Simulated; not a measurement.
Rock-salt RbCl, treated with r²SCANh (plane waves, PAW).

Settings: plane-wave cutoff 600 eV, 6×6×6 k mesh, finite displacements, scalar-relativistic PAW data made under PBE.

Computed at the level's own relaxed cell.

Harmonic phonon frequencies (cm⁻¹; i marks an imaginary mode; at Γ without the LO shift):

| q point | frequencies |
|---|---|
| Γ | 0 0 0 118 118 118 |
| X | 40 40 75 121 121 127 |
| L | 67 67 100 108 108 142 |

Measured, for comparison: zone-centre TO phonon frequency 116 cm⁻¹ (temperature not stated, not corrected to a static lattice, our sources range from 116 to 126; as tabulated in Stupka (2014), arXiv:1601.08107). Computed (rounded) less measured: zone-centre TO phonon frequency +2 % (inside the range of the sources held).

No imaginary mode appears at these points.
